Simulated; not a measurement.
**BSiNH (sextet): one geometry, many settings**

What do other methods and options give for BSiNH (sextet) at this geometry, and how long do they take?

Program: an electronic-structure code, Gaussian basis. Level of theory: the settings change from run to run. These are calculated values, not measurements.

20 further runs of the same task are left out: 9 that didn't finish, 11 set aside as unsound or not needed.

### Step 1. The system

The geometry is a PBE0/def2-TZVP stationary point (not a proven minimum) of the parent state, kept for this charge and spin.

4 atoms, charge 0, spin multiplicity 6.

Atoms are counted from 1 here; the program's logs count them from 0.

Bond lengths: N1–B2 1.336 Å, N1–Si3 1.777 Å, B2–Si3 2.063 Å, B2–H4 1.181 Å. Angles: B2–N1–Si3 81.7°, N1–B2–Si3 58.5°, N1–B2–H4 153.5°, Si3–B2–H4 148.1°, N1–Si3–B2 39.9°.

### Step 2. BCCD(T) on UHF/cc-pVDZ

Contents of in.yaml:

```yaml
crystal:
  periodic: [false, false, false]
  atoms:
    - {symbol: N, position_ang: [0.000000, -0.759800, 0.665432]}
    - {symbol: B, position_ang: [0.000000, 0.473968, 1.177819]}
    - {symbol: Si, position_ang: [0.000000, 0.151704, -0.859531]}
    - {symbol: H, position_ang: [0.000000, 1.247631, 2.069996]}
basis:
  gaussian: {orbitals: cc-pVDZ, fitting: {mean_field: def2-universal-jkfit}}
magnetization: {spin_polarized: true, initial_magnetization: 5}
correlation: {method: bccd_t, electrons: outside_noble_gas}
```

Command:

```
$ dft run in.yaml --threads 1 --pin off --events-out ev --progress --plain --max-ram 2393MiB
```

Output (excerpt; [...] marks lines left out):

```text
Functional definition: HF
  name "HF"
  cite "Fock, Z. Phys. 61, 126 (1930) doi:10.1007/BF01340294"
  parent pbe
[...]
298 factors; integrals over basis functions are off by at most 2.3e-1 eV
[...]
mean field -10023.16939131 eV, -368.3446811824 hartree, gradient 1.2e-6 eV, S^2 8.781467; 14 other end points of the search recorded, 0 dependent functions left out
determinant -10023.16939131 eV, -368.3446811824 hartree, with singles and doubles -10030.43315571 eV, -368.6116196004 hartree
determinant -10022.87805822 eV, -368.3339748888 hartree, with singles and doubles -10029.89658314 eV, -368.5919009223 hartree
determinant -10021.63963115 eV, -368.2884635336 hartree, with singles and doubles -10028.81180677 eV, -368.5520361258 hartree
determinant -10021.25295282 eV, -368.2742533669 hartree, with singles and doubles -10028.69819193 eV, -368.5478608578 hartree
determinant -10020.83140325 eV, -368.2587617061 hartree, with singles and doubles -10028.16895990 eV, -368.5284119394 hartree
determinant -10020.46909346 eV, -368.2454470668 hartree, with singles and doubles -10027.47536574 eV, -368.5029228241 hartree
determinant -10020.31335381 eV, -368.2397237403 hartree, with singles and doubles -10027.48263037 eV, -368.5031897943 hartree
determinant -10019.70588916 eV, -368.2173998261 hartree, with singles and doubles -10027.14298090 eV, -368.4907079064 hartree
determinant -10023.16939131 eV, -368.3446811824 hartree, with singles and doubles -10030.43465421 eV, -368.6116746693 hartree
determinant -10022.87805822 eV, -368.3339748888 hartree, with singles and doubles -10029.89729083 eV, -368.5919269294 hartree
7 core orbitals not correlated: weight in the atoms' cores, before any rotation towards them, 1.000 or more for the frozen orbitals, at most 0.000 for the correlated occupied ones
reference -10023.16939131 eV, -368.3446811824 hartree; 9, 4 occupied and 35, 40 virtual orbitals, 298 factors
second order -6.30608823 eV of doubles, -0.00000000 eV of singles
cycle   1  -7.24853969 eV  change    1.7e-2 eV  update   1.2e-2
[...]
cycle  10  -7.24980820 eV  change    2.7e-6 eV  update   7.9e-6
perturbative correction -0.27618268 eV, -0.0101495264 hartree
Total energy: -10030.69538219 eV, -368.6212562459 hartree
```

Wall time 9 s (1 thread of Arm Neoverse V2, shared host).

From the report: ⟨S²⟩ of the determinant 8.781 (pure sextet: 8.75); correlation -7.5260 eV; largest double amplitude 0.03.

### Step 3. CCSD on ROHF/cc-pVDZ

Contents of in.yaml:

```yaml
crystal:
  periodic: [false, false, false]
  atoms:
    - {symbol: N, position_ang: [0.000000, -0.759800, 0.665432]}
    - {symbol: B, position_ang: [0.000000, 0.473968, 1.177819]}
    - {symbol: Si, position_ang: [0.000000, 0.151704, -0.859531]}
    - {symbol: H, position_ang: [0.000000, 1.247631, 2.069996]}
basis:
  gaussian: {orbitals: cc-pVDZ}
magnetization: {spin_polarized: false, initial_magnetization: 5}
correlation: {method: ccsd, electrons: all}
```

The command is unchanged.

Output (excerpt; [...] marks lines left out):

```text
Functional definition: HF
  name "HF"
  cite "Fock, Z. Phys. 61, 126 (1930) doi:10.1007/BF01340294"
  parent pbe
[...]
496 factors; integrals over basis functions are off by at most 7.4e-4 eV
[...]
mean field -10022.89580740 eV, -368.3346271590 hartree, gradient 1.9e-6 eV, S^2 8.750000; 12 other end points of the search recorded, 0 dependent functions left out
[...]
determinant -10022.89580740 eV, -368.3346271590 hartree, with singles and doubles -10030.69171336 eV, -368.6211214191 hartree
determinant -10022.64865770 eV, -368.3255445751 hartree, with singles and doubles -10030.15314294 eV, -368.6013293212 hartree
determinant -10021.31544377 eV, -368.2765498670 hartree, with singles and doubles -10029.05743964 eV, -368.5610629676 hartree
determinant -10020.93664525 eV, -368.2626292782 hartree, with singles and doubles -10028.95681947 eV, -368.5573652443 hartree
determinant -10020.65129903 eV, -368.2521429980 hartree, with singles and doubles -10028.42538134 eV, -368.5378352535 hartree
determinant -10020.13109685 eV, -368.2330259203 hartree, with singles and doubles -10027.73873279 eV, -368.5126013847 hartree
determinant -10022.89580740 eV, -368.3346271590 hartree, with singles and doubles -10030.69329887 eV, -368.6211796854 hartree
determinant -10022.64865770 eV, -368.3255445751 hartree, with singles and doubles -10030.15421871 eV, -368.6013688548 hartree
reference -10022.89580740 eV, -368.3346271590 hartree; 16, 11 occupied and 35, 40 virtual orbitals, 496 factors
second order -6.74201840 eV of doubles, -0.15455367 eV of singles
cycle   1  -7.79748995 eV  change    1.5e-6 eV  update   2.3e-6
Total energy: -10030.69329735 eV, -368.6211796294 hartree
```

Wall time 19 s (1 thread of Arm Neoverse V2, shared host).

From the report: correlation -7.7975 eV; T1 0.022; largest double amplitude 0.04.

### Step 4. CCSDT(Q)/B/STO-3G

Changes to in.yaml since step 3:

```diff
@@ -8,4 +8,5 @@
 basis:
-  gaussian: {orbitals: cc-pVDZ}
-magnetization: {spin_polarized: false, initial_magnetization: 5}
-correlation: {method: ccsd, electrons: all}
+  gaussian: {orbitals: STO-3G}
+magnetization: {spin_polarized: true, initial_magnetization: 5}
+hamiltonian: {xc: {name: B3LYP}}
+correlation: {method: ccsdt_q_b, electrons: all}
```

The command is unchanged.

Output (excerpt; [...] marks lines left out):

```text
Functional definition: B3LYP
  name "B3LYP"
  cite "Stephens, Devlin, Chabalowski & Frisch, J. Phys. Chem. 98, 11623 (1994) doi:10.1021/j100096a001"
  cite "Becke, Phys. Rev. A 38, 3098 (1988) doi:10.1103/PhysRevA.38.3098"
  cite "Lee, Yang & Parr, Phys. Rev. B 37, 785 (1988) doi:10.1103/PhysRevB.37.785"
  cite "Vosko, Wilk & Nusair, Can. J. Phys. 58, 1200 (1980) doi:10.1139/p80-159"
[...]
358 factors; integrals over basis functions are off by at most 3.3e-8 eV
[...]
mean field -9928.25322654 eV, -364.8565764636 hartree, gradient 5.0e-6 eV, S^2 8.756496; 0 other end points of the search recorded, 0 dependent functions left out
reference -9903.18633289 eV, -363.9353851131 hartree; 16, 11 occupied and 4, 9 virtual orbitals, 358 factors
second order -1.98257641 eV of doubles, -0.18517092 eV of singles
cycle   1  -2.57324469 eV  change   -4.0e-1 eV  update   6.9e-2
[...]
cycle  22  -2.99478893 eV  change    1.5e-6 eV  update   1.2e-6
perturbative correction -0.00169759 eV, -0.0000623853 hartree
Total energy: -9906.18281941 eV, -364.0455039614 hartree
```

Wall time 6 s (1 thread of Arm Neoverse V2, shared host); peak memory 0.29 GiB.

From the report: ⟨S²⟩ of the determinant 8.756 (pure sextet: 8.75); correlation -2.9965 eV; T1 0.014; largest double amplitude 0.09. The orbitals are Kohn-Sham ones, so correlation energy and T1 don't compare with those on Hartree-Fock orbitals.

### Step 5. CCSD/6-31G

Changes to in.yaml since step 4:

```diff
@@ -8,5 +8,6 @@
 basis:
-  gaussian: {orbitals: STO-3G}
-magnetization: {spin_polarized: true, initial_magnetization: 5}
-hamiltonian: {xc: {name: B3LYP}}
-correlation: {method: ccsdt_q_b, electrons: all}
+  gaussian: {orbitals: 6-31G}
+magnetization: {spin_polarized: false, initial_magnetization: 5}
+hamiltonian: {xc: {name: r2SCAN}}
+correlation: {method: ccsd, electrons: outside_noble_gas}
+scf: {lower_state_search: light}
```

The command is unchanged.

Output (excerpt; [...] marks lines left out):

```text
Functional definition: r2SCAN
  name "r2SCAN"
  cite "Furness, Kaplan, Ning, Perdew & Sun, J. Phys. Chem. Lett. 11, 8208 (2020) doi:10.1021/acs.jpclett.0c02405"
  cite "Furness, Kaplan, Ning, Perdew & Sun, J. Phys. Chem. Lett. 11, 9248 (2020) doi:10.1021/acs.jpclett.0c03077"
  parent r2scan
[...]
430 factors; integrals over basis functions are off by at most 2.3e-4 eV
[...]
mean field -10045.61316561 eV, -369.1694746749 hartree, gradient 3.8e-6 eV, S^2 8.750000; 9 other end points of the search recorded, 0 dependent functions left out
[...]
7 core orbitals not correlated: weight in the atoms' cores, before any rotation towards them, 1.000 or more for the frozen orbitals, at most 0.000 for the correlated occupied ones
reference -10020.15826874 eV, -368.2340244689 hartree; 9, 4 occupied and 17, 22 virtual orbitals, 430 factors
second order -3.96052284 eV of doubles, -0.29347675 eV of singles
cycle   1  -4.51881959 eV  change   -2.6e-1 eV  update   7.0e-2
[...]
cycle  14  -4.81848589 eV  change    2.9e-6 eV  update   7.3e-6
Total energy: -10024.97675463 eV, -368.4111005592 hartree
```

It took 9.5 s on 1 thread of Arm Neoverse V2, shared host.

From the report: correlation -4.8185 eV; T1 0.023; largest double amplitude 0.04. The orbitals are Kohn-Sham ones, so correlation energy and T1 don't compare with those on Hartree-Fock orbitals.

### Step 6. CISD/cc-pVDZ

Changes to in.yaml since step 5:

```diff
@@ -8,6 +8,6 @@
 basis:
-  gaussian: {orbitals: 6-31G}
+  gaussian: {orbitals: cc-pVDZ}
 magnetization: {spin_polarized: false, initial_magnetization: 5}
-hamiltonian: {xc: {name: r2SCAN}}
-correlation: {method: ccsd, electrons: outside_noble_gas}
-scf: {lower_state_search: light}
+correlation: {active_space: {ras: {orbitals: [4, 5, 35], electrons: 13, max_holes: 2, max_particles: 2}, fixed_orbitals: true}}
+accuracy: high
+output: {forces: true}
```

Launched as before.

Output (excerpt; [...] marks lines left out):

```text
Functional definition: HF
  name "HF"
  cite "Fock, Z. Phys. 61, 126 (1930) doi:10.1007/BF01340294"
  parent pbe
[...]
1106 factors; integrals over basis functions are off by at most 3.7e-9 eV
[...]
mean field -10022.89590617 eV, -368.3346307888 hartree, gradient 3.0e-8 eV, S^2 8.750000; 9 other end points of the search recorded, 0 dependent functions left out
reference -10022.89590617 eV, -368.3346307888 hartree; 16, 11 occupied and 35, 40 virtual orbitals, 1106 factors
state -10029.87069479 eV, -368.5909495431 hartree
[...]
Total energy: -10029.87069479 eV, -368.5909495431 hartree
Atom 0 at     0.000000    -0.759800     0.665432 Å, force     0.000000    -9.544131    -1.556478 eV/Å
Atom 1 at     0.000000     0.473968     1.177819 Å, force    -0.000000     8.379556     4.794769 eV/Å
Atom 2 at     0.000000     0.151704    -0.859531 Å, force    -0.000000     1.043419    -3.154940 eV/Å
Atom 3 at     0.000000     1.247631     2.069996 Å, force     0.000000     0.121156    -0.083350 eV/Å
Dipole moment:     0.000000    -0.004654    -0.453680 e Å
```

Wall time 48 s (1 thread of Arm Neoverse V2, shared host).

From the report: 497,203 determinants.

### Step 7. The runs in one table

Where basis and cores are those of an earlier UCCSDT(Q)/cc-pVDZ run (-10030.7616 eV), and the state is the same kind, the miss against it is given.

```
                                level         correlated  functions  energy (eV)  from UCCSDT(Q) (meV)   time
               BCCD(T) on UHF/cc-pVDZ  outside noble gas         51  -10030.6954                  66.2    9 s
                 CCSD on ROHF/cc-pVDZ                all         51  -10030.6933                         19 s
CCSDT(Q)/B/STO-3G (on B3LYP orbitals)                all         20   -9906.1828                          6 s
      CCSD/6-31G (on r2SCAN orbitals)  outside noble gas         33  -10024.9768                        9.5 s
                         CISD/cc-pVDZ  outside noble gas         51  -10029.8707                 890.9   48 s
```

### Step 8. Outcome

| quantity | value |
| --- | --- |
| runs | 5 |
| quickest | CCSDT(Q)/B/STO-3G (on B3LYP orbitals), 6 s |
| slowest | CISD/cc-pVDZ, 48 s |

What this shows: Total energies in different bases, with other cores or another treatment of relativity can't be set against each other. CISD/cc-pVDZ took 8 times as long as CCSDT(Q)/B/STO-3G (on B3LYP orbitals); the jobs differ in more than the method. Among the correlated runs with a miss given, it spans +66 to +891 meV.
